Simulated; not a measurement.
# H₃O (doublet): wave-function methods side by side at distance O1–H3 along a hydrogen transfer = 0.960 Å, 6-31G, part 2 of 2

Gaussian basis; 6-31G, core rule «outside noble gas», up to 1 orbitals frozen. The steps go on from the part before.

## (11) CCSDTQ on UHF

Contents of in.yaml:

```yaml
crystal:
  periodic: [false, false, false]
  atoms:
    - {symbol: O, position_ang: [-0.152979, -0.049094, 0.000000]}
    - {symbol: H, position_ang: [-0.402288, 0.877481, 0.000000]}
    - {symbol: H, position_ang: [0.806550, -0.049094, 0.000000]}
    - {symbol: H, position_ang: [2.024021, -0.049094, 0.000000]}
basis:
  gaussian: {orbitals: 6-31G}
magnetization: {spin_polarized: true, initial_magnetization: 1}
correlation: {method: ccsdtq, electrons: outside_noble_gas}
```

Run with:

```bash
$ dft run in.yaml --threads 1 --pin off --events-out ev --progress --plain --max-ram 2393MiB
```

Output, shortened:

```text
Functional definition: HF
  name "HF"
  cite "Fock, Z. Phys. 61, 126 (1930) doi:10.1007/BF01340294"
  parent pbe
[...]
270 factors; integrals over basis functions are off by at most 2.2e-8 eV
[...]
mean field -2080.66850719 eV, -76.4631573113 hartree, gradient 2.1e-6 eV, S^2 0.755288; 0 other end points of the search recorded, 0 dependent functions left out
1 core orbitals not correlated: weight in the atoms' cores, before any rotation towards them, 1.000 or more for the frozen orbitals, at most 0.000 for the correlated occupied ones
reference -2080.66850719 eV, -76.4631573113 hartree; 5, 4 occupied and 9, 10 virtual orbitals, 270 factors
second order -3.51443294 eV of doubles, -0.00000000 eV of singles
cycle   1  -3.57889546 eV  change   -6.4e-2 eV  update   4.1e-2
[...]
cycle  15  -3.75617219 eV  change   -3.0e-7 eV  update   6.0e-7
Total energy: -2084.42467938 eV, -76.6011940934 hartree
```

It took 17 s on 1 thread of Arm Neoverse V1, shared host.

From the report: ⟨S²⟩ of the determinant 0.755 (pure doublet: 0.75); correlation -3.7562 eV; T1 0.010; largest double amplitude 0.05.

## (12) CASSCF and MRCISD+Q, 3 electrons in 3 orbitals

Changes to in.yaml since step 11:

```diff
@@ -9,3 +9,3 @@
   gaussian: {orbitals: 6-31G}
-magnetization: {spin_polarized: true, initial_magnetization: 1}
-correlation: {method: ccsdtq, electrons: outside_noble_gas}
+magnetization: {spin_polarized: false, initial_magnetization: 1}
+correlation: {method: fic_mrcisd_q, electrons: outside_noble_gas, active_space: {window: {electrons: 3, orbitals: 3}}}
```

Launched as before.

Output, shortened:

```text
Functional definition: HF
  name "HF"
  cite "Fock, Z. Phys. 61, 126 (1930) doi:10.1007/BF01340294"
  parent pbe
[...]
171 factors; integrals over basis functions are off by at most 4.1e-4 eV
[...]
mean field -2080.62654807 eV, -76.4616153422 hartree, gradient 1.5e-6 eV, S^2 0.750000; 0 other end points of the search recorded, 0 dependent functions left out
reference -2080.62654807 eV, -76.4616153422 hartree; 6, 5 occupied and 9, 10 virtual orbitals, 171 factors
state -2081.23008384 eV, -76.4837948728 hartree
contracted CI cycle   1: correlation 0.00000000 eV, 0.0000000000 hartree, residual 1.70e1 eV
contracted CI cycle   2: correlation -2.89986631 eV, -0.1065681215 hartree, residual 3.11e0 eV
contracted CI cycle   3: correlation -3.03139461 eV, -0.1114016971 hartree, residual 8.67e-1 eV
contracted CI cycle   4: correlation -3.04304073 eV, -0.1118296841 hartree, residual 2.70e-1 eV
contracted CI cycle   5: correlation -3.04465415 eV, -0.1118889761 hartree, residual 1.29e-1 eV
contracted CI cycle   6: correlation -3.04497804 eV, -0.1119008791 hartree, residual 4.99e-2 eV
contracted CI cycle   7: correlation -3.04501785 eV, -0.1119023419 hartree, residual 1.56e-2 eV
contracted CI cycle   8: correlation -3.04502143 eV, -0.1119024735 hartree, residual 5.10e-3 eV
contracted CI cycle   9: correlation -3.04502183 eV, -0.1119024882 hartree, residual 1.94e-3 eV
contracted CI cycle  10: correlation -3.04502189 eV, -0.1119024905 hartree, residual 7.61e-4 eV
state -2081.23008384 eV, -76.4837948728 hartree; corrected -2084.39067758 eV, -76.5999445504 hartree
Total energy: -2084.39067758 eV, -76.5999445504 hartree
```

Wall time 0.24 s (1 thread of Arm Neoverse V1, shared host).

From the report: 9 determinants; active occupations 1.98, 1.00, 0.02.

## (13) CASSCF and NEVPT2, 3 electrons in 3 orbitals

Changes to in.yaml since step 12:

```diff
@@ -10,2 +10,2 @@
 magnetization: {spin_polarized: false, initial_magnetization: 1}
-correlation: {method: fic_mrcisd_q, electrons: outside_noble_gas, active_space: {window: {electrons: 3, orbitals: 3}}}
+correlation: {method: sc_nevpt2, electrons: outside_noble_gas, active_space: {window: {electrons: 3, orbitals: 3}}}
```

Launched as before.

Output:

```text
Functional definition: HF
  name "HF"
  cite "Fock, Z. Phys. 61, 126 (1930) doi:10.1007/BF01340294"
  parent pbe
  exchange = exact_x
  correlation = 0
171 factors; integrals over basis functions are off by at most 4.1e-4 eV
mean field evaluation 1: about -2078.4830 eV, gradient 2.9e1 eV
mean field evaluation 2: about -2078.4838 eV, gradient 2.9e1 eV
mean field evaluation 4: about -2080.5803 eV, gradient 2.6e0 eV
mean field evaluation 8: about -2080.6265 eV, gradient 8.9e-2 eV
mean field -2080.62654807 eV, -76.4616153422 hartree, gradient 1.5e-6 eV, S^2 0.750000; 0 other end points of the search recorded, 0 dependent functions left out
reference -2080.62654807 eV, -76.4616153422 hartree; 6, 5 occupied and 9, 10 virtual orbitals, 171 factors
state -2081.23008384 eV, -76.4837948728 hartree
state -2081.23008384 eV, -76.4837948728 hartree; corrected -2084.23266869 eV, -76.5941378306 hartree
Total energy: -2084.23266869 eV, -76.5941378306 hartree
```

Wall time 0.12 s (1 thread of Arm Neoverse V1, shared host).

From the report: 9 determinants; active occupations 1.98, 1.00, 0.02.

## (14) CASSCF and MRCISD+Q, 9 electrons in 7 orbitals

Changes to in.yaml since step 13:

```diff
@@ -10,2 +10,2 @@
 magnetization: {spin_polarized: false, initial_magnetization: 1}
-correlation: {method: sc_nevpt2, electrons: outside_noble_gas, active_space: {window: {electrons: 3, orbitals: 3}}}
+correlation: {method: fic_mrcisd_q, electrons: outside_noble_gas, active_space: {window: {electrons: 9, orbitals: 7}, shells: [{species: H, l: s, shell: 1}, {species: O, l: s, shell: 2}, {species: O, l: p, shell: 2}]}}
```

The command is unchanged.

Output, shortened:

```text
Functional definition: HF
  name "HF"
  cite "Fock, Z. Phys. 61, 126 (1930) doi:10.1007/BF01340294"
  parent pbe
[...]
270 factors; integrals over basis functions are off by at most 2.2e-8 eV
[...]
mean field -2080.62657469 eV, -76.4616163207 hartree, gradient 1.5e-6 eV, S^2 0.750000; 0 other end points of the search recorded, 0 dependent functions left out
reference -2080.62657469 eV, -76.4616163207 hartree; 6, 5 occupied and 9, 10 virtual orbitals, 270 factors
state -2082.14794782 eV, -76.5175257519 hartree
contracted CI cycle   1: correlation 0.00000000 eV, 0.0000000000 hartree, residual 1.44e1 eV
contracted CI cycle   2: correlation -2.08593074 eV, -0.0766565409 hartree, residual 3.07e0 eV
contracted CI cycle   3: correlation -2.18821927 eV, -0.0804155749 hartree, residual 7.76e-1 eV
contracted CI cycle   4: correlation -2.19503259 eV, -0.0806659597 hartree, residual 1.89e-1 eV
contracted CI cycle   5: correlation -2.19542207 eV, -0.0806802730 hartree, residual 4.27e-2 eV
contracted CI cycle   6: correlation -2.19544319 eV, -0.0806810489 hartree, residual 8.79e-3 eV
contracted CI cycle   7: correlation -2.19544408 eV, -0.0806810817 hartree, residual 2.03e-3 eV
contracted CI cycle   8: correlation -2.19544413 eV, -0.0806810836 hartree, residual 5.03e-4 eV
state -2082.14794782 eV, -76.5175257519 hartree; corrected -2084.39858759 eV, -76.6002352377 hartree
Total energy: -2084.39858759 eV, -76.6002352377 hartree
Checks for a lower state left out: starts, orbital_swaps
```

Run time: 0.93 s. Hardware: 1 thread of Arm Neoverse V1, shared host.

From the report: 390 determinants; active occupations 2.00, 2.00, 1.98, 1.98, 1.00, 0.02, 0.02.

## (15) CASSCF and NEVPT2, 9 electrons in 7 orbitals

Contents of in.yaml:

```yaml
crystal:
  periodic: [false, false, false]
  atoms:
    - {symbol: O, position_ang: [-0.152979, -0.049094, 0.000000]}
    - {symbol: H, position_ang: [-0.402288, 0.877481, 0.000000]}
    - {symbol: H, position_ang: [0.806550, -0.049094, 0.000000]}
    - {symbol: H, position_ang: [2.024021, -0.049094, 0.000000]}
basis:
  gaussian: {orbitals: 6-31G}
magnetization: {spin_polarized: false, initial_magnetization: 1}
correlation: {method: sc_nevpt2, electrons: outside_noble_gas, active_space: {window: {electrons: 9, orbitals: 7}, shells: [{species: H, l: s, shell: 1}, {species: O, l: s, shell: 2}, {species: O, l: p, shell: 2}]}}
```

Same command.

Output:

```text
Functional definition: HF
  name "HF"
  cite "Fock, Z. Phys. 61, 126 (1930) doi:10.1007/BF01340294"
  parent pbe
  exchange = exact_x
  correlation = 0
270 factors; integrals over basis functions are off by at most 2.2e-8 eV
mean field evaluation 1: about -2078.4830 eV, gradient 2.9e1 eV
mean field evaluation 2: about -2078.4838 eV, gradient 2.9e1 eV
mean field evaluation 4: about -2080.5804 eV, gradient 2.6e0 eV
mean field evaluation 8: about -2080.6265 eV, gradient 8.9e-2 eV
mean field -2080.62657469 eV, -76.4616163207 hartree, gradient 1.5e-6 eV, S^2 0.750000; 0 other end points of the search recorded, 0 dependent functions left out
reference -2080.62657469 eV, -76.4616163207 hartree; 6, 5 occupied and 9, 10 virtual orbitals, 270 factors
state -2082.14794782 eV, -76.5175257519 hartree
state -2082.14794782 eV, -76.5175257519 hartree; corrected -2084.11981288 eV, -76.5899904560 hartree
Total energy: -2084.11981288 eV, -76.5899904560 hartree
Checks for a lower state left out: starts, orbital_swaps
```

Run time: 0.51 s. Hardware: 1 thread of Arm Neoverse V1, shared host.

From the report: 390 determinants; active occupations 2.00, 2.00, 1.98, 1.98, 1.00, 0.02, 0.02.

## (16) Full CI

Changes to in.yaml since step 15:

```diff
@@ -10,2 +10,2 @@
 magnetization: {spin_polarized: false, initial_magnetization: 1}
-correlation: {method: sc_nevpt2, electrons: outside_noble_gas, active_space: {window: {electrons: 9, orbitals: 7}, shells: [{species: H, l: s, shell: 1}, {species: O, l: s, shell: 2}, {species: O, l: p, shell: 2}]}}
+correlation: {method: fci, electrons: outside_noble_gas}
```

Launched as before.

Output:

```text
Functional definition: HF
  name "HF"
  cite "Fock, Z. Phys. 61, 126 (1930) doi:10.1007/BF01340294"
  parent pbe
  exchange = exact_x
  correlation = 0
270 factors; integrals over basis functions are off by at most 2.2e-8 eV
mean field evaluation 1: about -2078.4830 eV, gradient 2.9e1 eV
mean field evaluation 2: about -2078.4838 eV, gradient 2.9e1 eV
mean field evaluation 4: about -2080.5804 eV, gradient 2.6e0 eV
mean field evaluation 8: about -2080.6265 eV, gradient 8.9e-2 eV
mean field -2080.62657469 eV, -76.4616163207 hartree, gradient 1.5e-6 eV, S^2 0.750000; 0 other end points of the search recorded, 0 dependent functions left out
mean field evaluation 16: about -2078.5009 eV, gradient 2.1e1 eV
1 core orbitals not correlated: weight in the atoms' cores, before any rotation towards them, 1.000 or more for the frozen orbitals, at most 0.000 for the correlated occupied ones
reference -2080.62657469 eV, -76.4616163207 hartree; 5, 4 occupied and 9, 10 virtual orbitals, 270 factors
state -2084.42499630 eV, -76.6012057400 hartree
Total energy: -2084.42499630 eV, -76.6012057400 hartree
```

It took 7.5 s on 1 thread of Arm Neoverse V1, shared host.

From the report: 1,003,332 determinants, symmetry A'.

## (17) Natural occupations

Natural occupations of the FCI state about the gap (report; correlated orbitals 1 to 10): 1.988, 1.981, 1.971, 1.968, 1.001, 0.028, 0.025, 0.018, 0.012, 0.003. The count of effectively unpaired electrons, Σ n²(2 − n)², is 1.02; a single determinant of this spin has 1.

## (18) The ladder

The yardstick is full CI for this spin, exact in this basis with these frozen cores. Rows without a time come out of other runs: HF, MP2 and CCSD of CCSD(T), CCSDT of CCSDT(Q), CASSCF and MRCISD of the multireference runs.

Differences are taken before rounding.

| method | energy from the lowest RHF (meV) | from FCI (meV) | time |
| --- | --- | --- | --- |
| RHF | 0.0 | +3798.4 |  |
| UHF | -41.9 | +3756.5 |  |
| RMP2 | -3553.4 | +245.1 |  |
| UMP2 | -3556.3 | +242.2 |  |
| CISD | -3600.9 | +197.6 | 0.33 s |
| RCCSD | -3752.5 | +45.9 |  |
| UCCSD | -3752.8 | +45.6 |  |
| RCCSD(T) | -3782.8 | +15.6 | 0.27 s |
| UCCSD(T) | -3783.2 | +15.3 | 0.24 s |
| BCCD(T) | -3783.0 | +15.5 | 0.33 s |
| RCCSDT | -3786.4 | +12.1 |  |
| UCCSDT | -3786.4 | +12.0 |  |
| CISDTQ | -3793.4 | +5.1 | 1.4 s |
| RCCSDT(Q) | -3798.9 | -0.4 | 2.1 s |
| UCCSDT(Q) | -3798.9 | -0.4 | 1.9 s |
| RCCSDTQ | -3798.1 | +0.3 | 17 s |
| UCCSDTQ | -3798.1 | +0.3 | 17 s |
| CASSCF pair | -603.5 | +3194.9 |  |
| NEVPT2 pair | -3606.1 | +192.3 | 0.12 s |
| MRCISD pair | -3648.6 | +149.9 |  |
| MRCISD+Q pair | -3764.1 | +34.3 | 0.24 s |
| CASSCF valence | -1521.4 | +2277.0 |  |
| NEVPT2 valence | -3493.3 | +305.2 | 0.51 s |
| MRCISD valence | -3716.8 | +81.6 |  |
| MRCISD+Q valence | -3772.0 | +26.4 | 0.93 s |
| FCI | -3798.4 | 0 | 7.5 s |

Among the levels timed on like hardware and quicker than the yardstick, those that no quicker one beats, quickest first: NEVPT2 pair (0.12 s, +192.3 meV); UCCSD(T) (0.24 s, +15.3 meV); CISDTQ (1.4 s, +5.1 meV); UCCSDT(Q) (1.9 s, -0.4 meV); RCCSDT(Q) (2.1 s, -0.4 meV). 

## (19) Results

This closing draws on all 2 parts.

| quantity | value |
| --- | --- |
| FCI below the RHF energy | -3.7984 eV |
| RMP2 from FCI | +245.1 meV |
| UMP2 from FCI | +242.2 meV |
| RCCSD from FCI | +45.9 meV |
| RCCSD(T) from FCI | +15.6 meV |
| UCCSD(T) from FCI | +15.3 meV |
| RCCSDT(Q) from FCI | -0.4 meV |
| UCCSDT(Q) from FCI | -0.4 meV |
| NEVPT2 pair from FCI | +192.3 meV |
| MRCISD+Q pair from FCI | +34.3 meV |
| NEVPT2 valence from FCI | +305.2 meV |
| levels within 1 kcal/mol (43 meV) | RCCSD(T), UCCSD(T), BCCD(T), RCCSDT, UCCSDT, CISDTQ, RCCSDT(Q), UCCSDT(Q), RCCSDTQ, UCCSDTQ, MRCISD+Q pair, MRCISD+Q valence |
| T1 diagnostic | 0.016 |
| effectively unpaired electrons | 1.02 |

In words: RCCSD(T) lands +15.6 meV from the yardstick (0.4 % of the correlation energy). One determinant dominates. Of the multireference levels listed MRCISD+Q valence comes nearest in total energy (+26.4 meV), which doesn't show that its space is the better one. These misses are within one basis, not against nature; the frozen cores of restricted and unrestricted runs differ, which can shift their rows.
